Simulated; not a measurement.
According to the unnamed program at the PBE level (PAW), SnTe in the rock salt structure (Fm-3m) relaxes to a = 6.409 Å. Te has 6 nearest neighbours from 3.20 Å (octahedral); Sn has 6 nearest neighbours from 3.20 Å (octahedral). Its formation energy from the elements is -0.29 eV/atom, with no fitted shifts.

The Kohn–Sham gap is 0.05 eV (direct). The valence maximum lies at L and the conduction minimum at L (4 equivalent valleys).

The bulk modulus is 40.2 GPa.

Measured, for comparison: gap (eV) 0.30 [bulk gap, ARPES or transport; 0 K or low temperature; 4 K; as given in Yoichi Ando, Journal of the Physical Society of Japan (2013), arXiv:1304.5693] against 0.05 (no spin–orbit coupling); a (Å) 6.316 [room temperature; as given in Ayanesh Maiti, Ankita Singh, Kartik K. Iyer et al., Applied Physics Letters (2022), arXiv:2109.01420] against 6.409; B₀ (GPa) 37.8 [temperature not stated; as given in Cormac Toher, Corey Oses, Jose J. Plata et al., Physical Review Materials (2017), arXiv:1611.05714] against 40.2. The calculation is for a static lattice.

Symmetry was held in the PBE relaxation. The references are the lowest solids computed at this level, not always the standard phases. Scalar-relativistic: spin–orbit coupling is off unless named, which matters more the heavier the elements.

Potentials: the later of the program's two PAW sets.
